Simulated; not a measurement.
# AlSiH3 (singlet): correlated methods under varied settings, part 2 of 2

Gaussian basis; the settings change from run to run.

## Step 6: CCSDT/cc-pVDZ

File in.yaml:

```yaml
crystal:
  periodic: [false, false, false]
  atoms:
    - {symbol: Si, position_ang: [0.000000, -0.088069, 1.200716]}
    - {symbol: Al, position_ang: [0.000000, 0.045214, -1.184371]}
    - {symbol: H, position_ang: [0.000000, 1.090439, 2.125646]}
    - {symbol: H, position_ang: [0.000000, 1.468638, -1.885604]}
    - {symbol: H, position_ang: [0.000000, -1.315430, -1.992670]}
basis:
  gaussian: {orbitals: cc-pVDZ}
magnetization: {spin_polarized: false}
hamiltonian: {xc: {name: r2SCAN}}
correlation: {method: ccsdt, electrons: outside_noble_gas}
scf: {lower_state_search: off}
output: {forces: true}
```

Command:

```sh
> dft run in.yaml --threads 1 --pin off --events-out ev --progress --plain --max-ram 2393MiB
```

Standard output:

```text
Functional definition: r2SCAN
  name "r2SCAN"
  cite "Furness, Kaplan, Ning, Perdew & Sun, J. Phys. Chem. Lett. 11, 8208 (2020) doi:10.1021/acs.jpclett.0c02405"
  cite "Furness, Kaplan, Ning, Perdew & Sun, J. Phys. Chem. Lett. 11, 9248 (2020) doi:10.1021/acs.jpclett.0c03077"
  parent r2scan
  parameter k0 = 0.174
  parameter k1 = 0.065
  parameter a1 = 4.9479
  exchange = r2scan_x(k0 = k0, k1 = k1, a1 = a1)
  correlation = r2scan_c
these checks for a lower state are left out or cut short: starts, cluster_reference, orbital_swaps, neighbouring_geometries, increment
964 factors; integrals over basis functions are off by at most 1.7e-7 eV
mean field evaluation 1: about -14517.3932 eV, gradient 1.2e1 eV
mean field evaluation 2: about -14517.3873 eV, gradient 1.2e1 eV
mean field evaluation 4: about -14517.7776 eV, gradient 6.7e0 eV
mean field evaluation 8: about -14518.0103 eV, gradient 1.9e0 eV
mean field evaluation 16: about -14518.0302 eV, gradient 1.0e-5 eV
mean field -14518.03022824 eV, -533.5277702136 hartree, gradient 2.0e-6 eV, S^2 0.000000; 0 other end points of the search recorded, 0 dependent functions left out; unrestricted orbitals would lower it
10 core orbitals not correlated: weight in the atoms' cores, before any rotation towards them, 1.000 or more for the frozen orbitals, at most 0.000 for the correlated occupied ones
reference -14489.28100248 eV, -532.4712556537 hartree; 5, 5 occupied and 36, 36 virtual orbitals, 964 factors
second order -4.10346880 eV of doubles, -0.15655223 eV of singles
cycle   1  -5.00076905 eV  change   -7.4e-1 eV  update   8.0e-2
cycle   2  -5.42247430 eV  change   -4.2e-1 eV  update   3.9e-2
cycle   3  -5.46678844 eV  change   -4.4e-2 eV  update   2.1e-2
cycle   4  -5.48238937 eV  change   -1.6e-2 eV  update   1.7e-2
cycle   5  -5.49713267 eV  change   -1.5e-2 eV  update   1.2e-2
cycle   6  -5.50987033 eV  change   -1.3e-2 eV  update   1.0e-2
cycle   7  -5.52152102 eV  change   -1.2e-2 eV  update   7.1e-3
cycle   8  -5.53391119 eV  change   -1.2e-2 eV  update   4.7e-3
cycle   9  -5.53581843 eV  change   -1.9e-3 eV  update   2.6e-3
cycle  10  -5.53475764 eV  change    1.1e-3 eV  update   1.4e-3
cycle  11  -5.53546145 eV  change   -7.0e-4 eV  update   8.2e-4
cycle  12  -5.53607206 eV  change   -6.1e-4 eV  update   4.5e-4
cycle  13  -5.53645716 eV  change   -3.9e-4 eV  update   2.2e-4
cycle  14  -5.53650585 eV  change   -4.9e-5 eV  update   1.0e-4
cycle  15  -5.53642347 eV  change    8.2e-5 eV  update   5.3e-5
cycle  16  -5.53637932 eV  change    4.4e-5 eV  update   2.9e-5
cycle  17  -5.53637595 eV  change    3.4e-6 eV  update   1.6e-5
cycle  18  -5.53638917 eV  change   -1.3e-5 eV  update   1.1e-5
cycle  19  -5.53640877 eV  change   -2.0e-5 eV  update   7.4e-6
cycle  20  -5.53641554 eV  change   -6.8e-6 eV  update   5.1e-6
cycle  21  -5.53641642 eV  change   -8.8e-7 eV  update   4.0e-6
cycle  22  -5.53641761 eV  change   -1.2e-6 eV  update   3.4e-6
cycle  23  -5.53642138 eV  change   -3.8e-6 eV  update   2.3e-6
cycle  24  -5.53642545 eV  change   -4.1e-6 eV  update   1.5e-6
cycle  25  -5.53642751 eV  change   -2.1e-6 eV  update   8.5e-7
cycle  26  -5.53642822 eV  change   -7.1e-7 eV  update   5.4e-7
cycle  27  -5.53642840 eV  change   -1.8e-7 eV  update   3.5e-7
cycle  28  -5.53642784 eV  change    5.6e-7 eV  update   2.1e-7
cycle  29  -5.53642799 eV  change   -1.5e-7 eV  update   1.3e-7
the calculation of the forces begins
Total energy: -14494.81743047 eV, -532.6747156296 hartree
Atom 0 at     0.000000    -0.088069     1.200716 Å, force     0.000000    -1.569058     1.731537 eV/Å
Atom 1 at     0.000000     0.045214    -1.184371 Å, force    -0.000000     0.914445    -0.899907 eV/Å
Atom 2 at     0.000000     1.090439     2.125646 Å, force    -0.000000     0.736519    -0.398944 eV/Å
Atom 3 at     0.000000     1.468638    -1.885604 Å, force     0.000000    -0.005584    -0.423771 eV/Å
Atom 4 at     0.000000    -1.315430    -1.992670 Å, force    -0.000000    -0.076321    -0.008916 eV/Å
Dipole moment:    -0.000000     0.079121    -0.103017 e Å
Checks for a lower state left out: starts, cluster_reference, orbital_swaps, neighbouring_geometries, increment
```

Wall time 78 s (1 thread of Arm Neoverse N1, shared host); peak memory 0.29 GiB.

From the report: correlation -5.5364 eV; T1 0.017; largest double amplitude 0.29. The orbitals are Kohn-Sham ones, so correlation energy and T1 don't compare with those on Hartree-Fock orbitals.

## Step 7: CCSDT(Q)/B/cc-pVDZ

in.yaml: that of step 6 with these lines changed.

```diff
@@ -11,5 +11,4 @@
 magnetization: {spin_polarized: false}
-hamiltonian: {xc: {name: r2SCAN}}
-correlation: {method: ccsdt, electrons: outside_noble_gas}
-scf: {lower_state_search: off}
+hamiltonian: {xc: {name: PBE0}}
+correlation: {method: ccsdt_q_b, electrons: valence}
 output: {forces: true}
```

Same command.

Standard output:

```text
Functional definition: PBE0
  name "PBE0"
  cite "Adamo & Barone, J. Chem. Phys. 110, 6158 (1999) doi:10.1063/1.478522"
  cite "Perdew, Burke & Ernzerhof, Phys. Rev. Lett. 77, 3865 (1996) doi:10.1103/PhysRevLett.77.3865"
  parent pbe
  parameter a = 0.25
  parameter kappa = 0.804
  parameter beta = 0.06672455060314922
  exchange = (1 - a)*pbe_x(kappa = kappa, mu = beta*pi^2/3) + a*exact_x
  correlation = pbe_c(beta = beta)
964 factors; integrals over basis functions are off by at most 1.7e-7 eV
mean field evaluation 1: about -14512.8329 eV, gradient 9.8e0 eV
mean field evaluation 2: about -14512.8284 eV, gradient 9.8e0 eV
mean field evaluation 4: about -14513.2440 eV, gradient 9.4e-1 eV
mean field evaluation 8: about -14513.2487 eV, gradient 3.7e-3 eV
mean field evaluation 16: about -14511.9030 eV, gradient 9.9e0 eV
mean field evaluation 32: about -14513.1257 eV, gradient 1.7e0 eV
mean field -14513.24866714 eV, -533.3520510842 hartree, gradient 7.5e-6 eV, S^2 0.000000; 6 other end points of the search recorded, 0 dependent functions left out; unrestricted orbitals would lower it
mean field evaluation 64: about -14490.4080 eV, gradient 1.9e-4 eV
unrestricted determinant -14490.40797057 eV, -532.5126709671 hartree, S^2 0.9921
10 core orbitals not correlated: weight in the atoms' cores, before any rotation towards them, 1.000 or more for the frozen orbitals, at most 0.000 for the correlated occupied ones
reference -14489.29850809 eV, -532.4718989732 hartree; 5, 5 occupied and 36, 36 virtual orbitals, 964 factors
second order -4.09418429 eV of doubles, -0.14384219 eV of singles
cycle   1  -4.98092992 eV  change   -7.5e-1 eV  update   8.0e-2
cycle   2  -5.40328237 eV  change   -4.2e-1 eV  update   3.9e-2
cycle   3  -5.44513785 eV  change   -4.2e-2 eV  update   2.1e-2
cycle   4  -5.46112083 eV  change   -1.6e-2 eV  update   1.6e-2
cycle   5  -5.47570193 eV  change   -1.5e-2 eV  update   1.2e-2
cycle   6  -5.48904154 eV  change   -1.3e-2 eV  update   1.0e-2
cycle   7  -5.50055902 eV  change   -1.2e-2 eV  update   7.0e-3
cycle   8  -5.51231236 eV  change   -1.2e-2 eV  update   4.6e-3
cycle   9  -5.51403080 eV  change   -1.7e-3 eV  update   2.5e-3
cycle  10  -5.51306962 eV  change    9.6e-4 eV  update   1.4e-3
cycle  11  -5.51376184 eV  change   -6.9e-4 eV  update   7.9e-4
cycle  12  -5.51436891 eV  change   -6.1e-4 eV  update   4.4e-4
cycle  13  -5.51474771 eV  change   -3.8e-4 eV  update   2.1e-4
cycle  14  -5.51478782 eV  change   -4.0e-5 eV  update   1.0e-4
cycle  15  -5.51470014 eV  change    8.8e-5 eV  update   5.3e-5
cycle  16  -5.51465675 eV  change    4.3e-5 eV  update   2.8e-5
cycle  17  -5.51465396 eV  change    2.8e-6 eV  update   1.6e-5
cycle  18  -5.51466727 eV  change   -1.3e-5 eV  update   1.0e-5
cycle  19  -5.51468591 eV  change   -1.9e-5 eV  update   7.0e-6
cycle  20  -5.51469199 eV  change   -6.1e-6 eV  update   4.7e-6
cycle  21  -5.51469287 eV  change   -8.8e-7 eV  update   3.7e-6
cycle  22  -5.51469421 eV  change   -1.3e-6 eV  update   3.1e-6
cycle  23  -5.51469739 eV  change   -3.2e-6 eV  update   2.2e-6
cycle  24  -5.51470164 eV  change   -4.3e-6 eV  update   1.4e-6
cycle  25  -5.51470354 eV  change   -1.9e-6 eV  update   7.8e-7
cycle  26  -5.51470398 eV  change   -4.4e-7 eV  update   4.9e-7
cycle  27  -5.51470400 eV  change   -2.2e-8 eV  update   3.1e-7
cycle  28  -5.51470367 eV  change    3.4e-7 eV  update   1.9e-7
perturbative correction -0.01437068 eV, -0.0005281126 hartree
the calculation of the forces begins
Total energy: -14494.82758244 eV, -532.6750887076 hartree
Atom 0 at     0.000000    -0.088069     1.200716 Å, force    -0.000000    -1.532422     1.691201 eV/Å
Atom 1 at     0.000000     0.045214    -1.184371 Å, force     0.000000     0.888202    -0.888018 eV/Å
Atom 2 at     0.000000     1.090439     2.125646 Å, force     0.000000     0.722804    -0.380854 eV/Å
Atom 3 at     0.000000     1.468638    -1.885604 Å, force    -0.000000    -0.001970    -0.413177 eV/Å
Atom 4 at     0.000000    -1.315430    -1.992670 Å, force    -0.000000    -0.076613    -0.009152 eV/Å
Dipole moment:     0.000000     0.076353    -0.097541 e Å
```

It took 3.7 min on 1 thread of Arm Neoverse N1, shared host; peak memory 1.2 GiB.

From the report: correlation -5.5291 eV; T1 0.015; largest double amplitude 0.29. The orbitals are Kohn-Sham ones, so correlation energy and T1 don't compare with those on Hartree-Fock orbitals.

## Step 8: All runs side by side

 † marks a result that the program doubts.

```
                                         level         correlated  functions  energy (eV)     time
NEVPT2(4,4)/cc-pVDZ (mean of several states) †  outside noble gas         51  -14493.5918    9.5 s
                            MP2 on UHF/cc-pVDZ            valence         51  -14493.9605    4.8 s
                         CCSDT(Q) on UHF/6-31G  outside noble gas         32  -14490.3281      6 s
              MRCISD+Q(relaxed)(10,7)/STO-3G †  outside noble gas         21  -14321.3797    3.6 s
            CCSDT/cc-pVDZ (on r2SCAN orbitals)  outside noble gas         51  -14494.8174     78 s
         CCSDT(Q)/B/cc-pVDZ (on PBE0 orbitals)            valence         51  -14494.8276  3.7 min
```

## Step 9: Summary of results

The summary covers parts 1 to 2.

| quantity | value |
| --- | --- |
| runs | 6 |
| quickest | MRCISD+Q(relaxed)(10,7)/STO-3G †, 3.6 s |
| slowest | CCSDT(Q)/B/cc-pVDZ (on PBE0 orbitals), 3.7 min |

**Reading.** Total energies in different bases, with other cores or another treatment of relativity can't be set against each other. CCSDT(Q)/B/cc-pVDZ (on PBE0 orbitals) took 62 times as long as MRCISD+Q(relaxed)(10,7)/STO-3G †; the jobs differ in more than the method.
